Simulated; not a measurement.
fcc Ir, work function of the (100) face

Reference value: 5.96 eV (measured, temperature not stated; as tabulated in Tran et al. (2019), arXiv:1902.07811).

Question: What do LDA, PBE, PBEsol, r²SCAN, HSE06 give, and how far is each from the reference?

Answer: 
```tsv
level (code)	value (eV)	difference (eV)
LDA	5.90	-0.060
PBE	5.55	-0.41
PBEsol	5.67	-0.29
r²SCAN	5.64	-0.32
HSE06	5.75	-0.21
```

Of the ranked levels LDA (-0.060 eV) comes nearest. Farthest off among them: PBE (-0.41 eV).

Density-functional levels without +SOC have no spin–orbit coupling. Computed faces are unreconstructed, whereas clean Ir(100) reconstructs to a quasi-hexagonal top layer, so part of each difference may come from the surface structure and the ranking doesn't show which functional is best. The HSE06 slab has six layers, the others eight. HSE06: exact exchange on metals is sensitive to the k mesh and can open a false gap. Values are at the level's own equilibrium cell; HSE06 at the r²SCAN cell. The program's density-functional and Hartree–Fock values are scalar-relativistic unless marked +SOC, with PAW data made under PBE.

Differences are worked out from the printed values.

The program is a code for electronic structure.
